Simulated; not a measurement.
# C₅H₁₀O₂: a spread of methods and bases, part 2 of 2

Gaussian basis; the settings change from run to run. Earlier steps stand in the parts before.

**8. BLYP/cc-pVTZ-DK**

Set apart from the defaults: unrestricted orbitals, a point charge of -1.00 e beside it, D4 dispersion.

Contents of in.yaml:

```yaml
crystal:
  periodic: [false, false, false]
  atoms:
    - {symbol: C, position_ang: [1.331262, -0.308489, 1.419652]}
    - {symbol: C, position_ang: [0.685238, -1.055811, 0.265050]}
    - {symbol: O, position_ang: [0.993479, -0.491578, -0.984652]}
    - {symbol: C, position_ang: [0.333927, 0.732983, -1.236562]}
    - {symbol: C, position_ang: [-1.165512, 0.564821, -1.089888]}
    - {symbol: C, position_ang: [-1.450587, -0.047692, 0.267194]}
    - {symbol: O, position_ang: [-0.698011, -1.231555, 0.440729]}
    - {symbol: H, position_ang: [0.968992, 0.714960, 1.521167]}
    - {symbol: H, position_ang: [1.123906, -0.836441, 2.351719]}
    - {symbol: H, position_ang: [2.411047, -0.273246, 1.267010]}
    - {symbol: H, position_ang: [1.090082, -2.069157, 0.219402]}
    - {symbol: H, position_ang: [0.697684, 1.518696, -0.558423]}
    - {symbol: H, position_ang: [0.612806, 1.020497, -2.251503]}
    - {symbol: H, position_ang: [-1.672884, 1.528607, -1.191637]}
    - {symbol: H, position_ang: [-1.534594, -0.102093, -1.874109]}
    - {symbol: H, position_ang: [-2.496908, -0.339923, 0.368957]}
    - {symbol: H, position_ang: [-1.229925, 0.675430, 1.065905]}
basis:
  gaussian: {orbitals: cc-pVTZ-DK, point_charges: [{charge: -1.00, position_ang: [7.286, -0.659, 0.020]}]}
magnetization: {spin_polarized: true, initial_magnetization: 0}
hamiltonian: {xc: {name: BLYP}, dispersion: d4}
```

The run is started by

```console
$ dft run in.yaml --threads 2 --pin off --events-out ev --progress --plain --max-ram 32768MiB --backend cuda --devices 0, --max-vram 18GiB
```

What it wrote:

```text
Functional definition: BLYP
  name "BLYP"
  cite "Becke, Phys. Rev. A 38, 3098 (1988) doi:10.1103/PhysRevA.38.3098"
  cite "Lee, Yang & Parr, Phys. Rev. B 37, 785 (1988) doi:10.1103/PhysRevB.37.785"
  parameter beta = 0.0042
  parameter a = 0.04918
  parameter b = 0.132
  parameter c = 0.2533
  parameter d = 0.349
  exchange = b88_x(beta = beta)
  correlation = lyp_c(a = a, b = b, c = c, d = d)
1759 factors; their error is unknown
mean field evaluation 1: about -9428.6550 eV, gradient 6.4e1 eV
mean field evaluation 2: about -9398.0599 eV, gradient 1.0e2 eV
mean field evaluation 4: about -9446.2068 eV, gradient 8.7e0 eV
mean field evaluation 8: about -9446.4714 eV, gradient 2.5e-1 eV
mean field evaluation 16: about -9446.4164 eV, gradient 7.0e-3 eV
mean field -9446.41643347 eV, -347.1494009190 hartree, gradient 4.8e-6 eV, S^2 0.000000; 0 other end points of the search recorded, 0 dependent functions left out
reference -9446.41683362 eV, -347.1494156243 hartree; 28, 28 occupied and 322, 322 virtual orbitals, 1759 factors
Total energy: -9447.27910272 eV, -347.1811034292 hartree
Relativity: scalar
```

Run time: 8 s. Hardware: 1 × H100 (card shared with other runs) with 2 threads of AMD EPYC 7R13, shared host; peak host memory 0.93 GiB.

⟨S²⟩ 0.000.

**9. wB97/STO-3G**

Options: charge +1, multiplicity 2, coordinates scaled by 0.92.

Contents of in.yaml:

```yaml
crystal:
  periodic: [false, false, false]
  atoms:
    - {symbol: C, position_ang: [1.224761, -0.283810, 1.306080]}
    - {symbol: C, position_ang: [0.630419, -0.971347, 0.243846]}
    - {symbol: O, position_ang: [0.914001, -0.452252, -0.905879]}
    - {symbol: C, position_ang: [0.307213, 0.674344, -1.137637]}
    - {symbol: C, position_ang: [-1.072271, 0.519636, -1.002697]}
    - {symbol: C, position_ang: [-1.334540, -0.043877, 0.245818]}
    - {symbol: O, position_ang: [-0.642170, -1.133031, 0.405470]}
    - {symbol: H, position_ang: [0.891472, 0.657763, 1.399473]}
    - {symbol: H, position_ang: [1.033994, -0.769526, 2.163582]}
    - {symbol: H, position_ang: [2.218163, -0.251386, 1.165649]}
    - {symbol: H, position_ang: [1.002875, -1.903625, 0.201850]}
    - {symbol: H, position_ang: [0.641869, 1.397201, -0.513749]}
    - {symbol: H, position_ang: [0.563782, 0.938857, -2.071383]}
    - {symbol: H, position_ang: [-1.539053, 1.406318, -1.096306]}
    - {symbol: H, position_ang: [-1.411826, -0.093925, -1.724180]}
    - {symbol: H, position_ang: [-2.297156, -0.312730, 0.339440]}
    - {symbol: H, position_ang: [-1.131531, 0.621395, 0.980633]}
basis:
  gaussian: {orbitals: STO-3G}
total_charge: 1
magnetization: {spin_polarized: true, initial_magnetization: 1}
hamiltonian: {xc: {name: wB97}}
output: {forces: true}
```

The run is started by

```console
$ dft run in.yaml --threads 2 --pin off --events-out ev --progress --plain --max-ram 32768MiB --backend cpu
```

What it wrote:

```text
Functional definition: wB97
  name "wB97"
  cite "Chai & Head-Gordon, J. Chem. Phys. 128, 084106 (2008) doi:10.1063/1.2834918"
  cite "Becke, J. Chem. Phys. 107, 8554 (1997) doi:10.1063/1.475007"
  parameter omega = 0.4/bohr
  parameter cx1 = 1.13116
  parameter cx2 = -2.74915
  parameter cx3 = 12.0900
  parameter cx4 = -5.71642
  parameter css1 = -2.55352
  parameter css2 = 11.8926
  parameter css3 = -26.9452
  parameter css4 = 17.0927
  parameter cos1 = 3.99051
  parameter cos2 = -17.0066
  parameter cos3 = 1.07292
  parameter cos4 = 8.88211
  # The coefficients of nought are those of the uniform gas.
  exchange = spin_sum(e_x_unif_sr(omega)*poly(b97_u_x, 1, cx1, cx2, cx3, cx4)) + exact_x_lr(omega)
  correlation = spin_sum(e_c_pw_same_spin*poly(b97_u_same, 1, css1, css2, css3, css4))
      + integral(e_c_pw_opposite_spin*poly(b97_u_opposite, 1, cos1, cos2, cos3, cos4))
661 factors; integrals over basis functions are off by at most 5.8e-5 eV
289 factors; integrals over basis functions are off by at most 1.6e-6 eV
mean field evaluation 1: about -9305.8591 eV, gradient 1.7e1 eV
mean field evaluation 2: about -9307.4116 eV, gradient 8.9e0 eV
mean field evaluation 4: about -9307.7967 eV, gradient 5.0e-1 eV
mean field evaluation 8: about -9307.6898 eV, gradient 3.8e-2 eV
mean field evaluation 16: about -9307.6898 eV, gradient 3.2e-4 eV
mean field -9307.68982977 eV, -342.0512922654 hartree, gradient 1.8e-6 eV, S^2 0.753402; 2 other end points of the search recorded, 0 dependent functions left out
the calculation of the forces begins
reference -9307.68982311 eV, -342.0512920204 hartree; 28, 27 occupied and 17, 18 virtual orbitals, 661 factors
Total energy: -9307.68982311 eV, -342.0512920204 hartree
Atom 0 at     1.224761    -0.283810     1.306080 Å, force     1.487227     1.516430     2.552294 eV/Å
Atom 1 at     0.630419    -0.971347     0.243846 Å, force     1.293860    -3.169840    -0.110239 eV/Å
Atom 2 at     0.914001    -0.452252    -0.905879 Å, force     8.206998    -3.371720    -6.171939 eV/Å
Atom 3 at     0.307213     0.674344    -1.137637 Å, force    -0.404299     4.024914    -2.053774 eV/Å
Atom 4 at    -1.072271     0.519636    -1.002697 Å, force    -2.234698     1.404673    -1.922633 eV/Å
Atom 5 at    -1.334540    -0.043877     0.245818 Å, force    -3.651416     2.604392     0.682334 eV/Å
Atom 6 at    -0.642170    -1.133031     0.405470 Å, force    -4.344130    -8.862490     4.404703 eV/Å
Atom 7 at     0.891472     0.657763     1.399473 Å, force    -1.760436     4.745672     0.375020 eV/Å
Atom 8 at     1.033994    -0.769526     2.163582 Å, force    -0.816277    -2.502355     4.398204 eV/Å
Atom 9 at     2.218163    -0.251386     1.165649 Å, force     5.092030     0.082813    -0.580846 eV/Å
Atom 10 at     1.002875    -1.903625     0.201850 Å, force     2.666360    -5.819584     0.142947 eV/Å
Atom 11 at     0.641869     1.397201    -0.513749 Å, force     1.937983     3.829127     2.997852 eV/Å
Atom 12 at     0.563782     0.938857    -2.071383 Å, force     1.394469     1.895680    -5.142239 eV/Å
Atom 13 at    -1.539053     1.406318    -1.096306 Å, force    -2.318643     4.214025    -0.563834 eV/Å
Atom 14 at    -1.411826    -0.093925    -1.724180 Å, force    -1.841489    -2.799263    -3.638524 eV/Å
Atom 15 at    -2.297156    -0.312730     0.339440 Å, force    -5.502256    -1.121479     0.669417 eV/Å
Atom 16 at    -1.131531     0.621395     0.980633 Å, force     0.794718     3.329006     3.961256 eV/Å
Dipole moment:     0.040201     0.190600     0.146663 e Å
```

Run time: 12 s. Hardware: 2 threads of AMD EPYC 7R13, shared host.

Largest force 10.808 eV/Å, ⟨S²⟩ 0.753.

**10. CAM-B3LYP/def2-TZVPD**

This run has atoms shaken by 0.08 Å, D3(BJ) with three-body dispersion.

Contents of in.yaml:

```yaml
crystal:
  periodic: [false, false, false]
  atoms:
    - {symbol: C, position_ang: [1.139289, -0.436567, 1.350383]}
    - {symbol: C, position_ang: [0.670867, -0.958443, 0.251389]}
    - {symbol: O, position_ang: [1.057260, -0.556419, -0.903886]}
    - {symbol: C, position_ang: [0.343488, 0.829873, -1.263989]}
    - {symbol: C, position_ang: [-1.224184, 0.598488, -1.010798]}
    - {symbol: C, position_ang: [-1.345503, 0.035951, 0.259061]}
    - {symbol: O, position_ang: [-0.692280, -1.270189, 0.491746]}
    - {symbol: H, position_ang: [1.028170, 0.710797, 1.542848]}
    - {symbol: H, position_ang: [1.146665, -0.795278, 2.268844]}
    - {symbol: H, position_ang: [2.469979, -0.376061, 1.399799]}
    - {symbol: H, position_ang: [1.172116, -2.054883, 0.267121]}
    - {symbol: H, position_ang: [0.612065, 1.491506, -0.530468]}
    - {symbol: H, position_ang: [0.499136, 0.961527, -2.448011]}
    - {symbol: H, position_ang: [-1.717375, 1.475507, -1.169639]}
    - {symbol: H, position_ang: [-1.514754, -0.165957, -1.805269]}
    - {symbol: H, position_ang: [-2.494264, -0.434089, 0.284629]}
    - {symbol: H, position_ang: [-1.262307, 0.652396, 1.035367]}
basis:
  gaussian: {orbitals: def2-TZVPD}
hamiltonian: {xc: {name: CAM-B3LYP}, dispersion: d3bjatm}
output: {forces: true}
```

The run is started by

```console
$ dft run in.yaml --threads 2 --pin off --events-out ev --progress --plain --max-ram 32768MiB --backend cuda --devices 0, --max-vram 18GiB
```

What it wrote:

```text
Functional definition: CAM-B3LYP
  name "CAM-B3LYP"
  cite "Yanai, Tew & Handy, Chem. Phys. Lett. 393, 51 (2004) doi:10.1016/j.cplett.2004.06.011"
  cite "Iikura, Tsuneda, Yanai & Hirao, J. Chem. Phys. 115, 3540 (2001) doi:10.1063/1.1383587"
  cite "Becke, Phys. Rev. A 38, 3098 (1988) doi:10.1103/PhysRevA.38.3098"
  cite "Lee, Yang & Parr, Phys. Rev. B 37, 785 (1988) doi:10.1103/PhysRevB.37.785"
  cite "Vosko, Wilk & Nusair, Can. J. Phys. 58, 1200 (1980) doi:10.1139/p80-159"
  parameter alpha = 0.19
  parameter beta = 0.46
  parameter omega = 0.33/bohr
  parameter ac = 0.81
  # Exact exchange under (alpha + beta erf(omega r))/r, Becke's under what is left of 1/r.
  exchange = (1 - alpha - beta)*b88_x + beta*b88_x_sr(omega) + alpha*exact_x + beta*exact_x_lr(omega)
  correlation = (1 - ac)*vwn5_c + ac*lyp_c
1748 factors; their error is unknown
792 factors; integrals over basis functions are off by at most 9.9e-6 eV
mean field evaluation 1: about -9426.2185 eV, gradient 6.9e1 eV
mean field evaluation 2: about -9425.2560 eV, gradient 7.3e1 eV
mean field evaluation 4: about -9436.1471 eV, gradient 3.6e0 eV
mean field evaluation 8: about -9436.1741 eV, gradient 6.8e-2 eV
mean field evaluation 16: about -9436.1285 eV, gradient 7.0e-4 eV
mean field -9436.12852171 eV, -346.7713271352 hartree, gradient 2.2e-5 eV, S^2 0.000000; 0 other end points of the search recorded, 0 dependent functions left out
the calculation of the forces begins
reference -9436.12867854 eV, -346.7713328986 hartree; 28, 28 occupied and 327, 327 virtual orbitals, 1748 factors
Total energy: -9436.41677826 eV, -346.7819203680 hartree
Atom 0 at     1.139289    -0.436567     1.350383 Å, force     9.485464     9.949433     5.296651 eV/Å
Atom 1 at     0.670867    -0.958443     0.251389 Å, force    -1.084515   -10.974367    -1.783470 eV/Å
Atom 2 at     1.057260    -0.556419    -0.903886 Å, force    -1.229756     5.140191    -5.078075 eV/Å
Atom 3 at     0.343488     0.829873    -1.263989 Å, force    -1.793713    -4.226645    -3.423537 eV/Å
Atom 4 at    -1.224184     0.598488    -1.010798 Å, force     4.577783    -2.624075    -4.834786 eV/Å
Atom 5 at    -1.345503     0.035951     0.259061 Å, force    -6.657667    -7.202062     0.831263 eV/Å
Atom 6 at    -0.692280    -1.270189     0.491746 Å, force    -0.412662     2.849528    -1.864023 eV/Å
Atom 7 at     1.028170     0.710797     1.542848 Å, force    -0.422807    -1.649145    -0.554698 eV/Å
Atom 8 at     1.146665    -0.795278     2.268844 Å, force    -1.490690    -2.621391     3.819629 eV/Å
Atom 9 at     2.469979    -0.376061     1.399799 Å, force    -3.406084    -0.219031    -0.956580 eV/Å
Atom 10 at     1.172116    -2.054883     0.267121 Å, force    -1.148556     1.540361    -0.059459 eV/Å
Atom 11 at     0.612065     1.491506    -0.530468 Å, force     1.597950     2.155282     0.958684 eV/Å
Atom 12 at     0.499136     0.961527    -2.448011 Å, force     0.310501     0.151339     3.245388 eV/Å
Atom 13 at    -1.717375     1.475507    -1.169639 Å, force    -1.508912     2.428459    -0.224567 eV/Å
Atom 14 at    -1.514754    -0.165957    -1.805269 Å, force     0.040327     1.058704     0.939316 eV/Å
Atom 15 at    -2.494264    -0.434089     0.284629 Å, force     2.421915     1.785688     0.408189 eV/Å
Atom 16 at    -1.262307     0.652396     1.035367 Å, force     0.721422     2.457731     3.280077 eV/Å
Dipole moment:    -0.154908     0.602250    -0.013748 e Å
```

Run time: 11 s. Hardware: 1 × H100 (card shared with other runs) with 2 threads of AMD EPYC 7R13, shared host; peak host memory 0.94 GiB.

Largest force 14.732 eV/Å, dipole 2.99 D.

**11. All runs side by side**

```
               level  charge  multiplicity               geometry  functions  energy (eV)   time
   r2SCAN/def2-mTZVP       0             1   scaled, point charge        173    -9423.804  6.5 s
      BCCD(T)/6-31G*       1             2                relaxed        125    -9404.715   36 s
     LC-wPBE/cc-pVDZ       0             1                relaxed        148    -9436.756  1.9 s
      r2SCAN/pcseg-2       0             1                relaxed        350    -9440.204  5.5 s
  B2GP-PLYP/def2-SVP      -1             2  relaxed, point charge        148    -9420.391   28 s
          PBE0/6-31G       0             1                 shaken         83    -9427.586  2.8 s
     BLYP/cc-pVTZ-DK       0             1  relaxed, point charge        350    -9447.279    8 s
         wB97/STO-3G       1             2                 scaled         45    -9307.690   12 s
CAM-B3LYP/def2-TZVPD       0             1                 shaken        355    -9436.417   11 s
```

**12. Results**

What follows sums up all 2 parts.

| quantity | value |
| --- | --- |
| runs | 9 |
| quickest | LC-wPBE/cc-pVDZ, 1.9 s |
| slowest | BCCD(T)/6-31G*, 36 s |
| spread of total energies, same state and geometry | 3.4 eV |

What this shows: Run time spans a factor of 19, from LC-wPBE/cc-pVDZ to BCCD(T)/6-31G*. The jobs differ in tasks and options as well as level. 
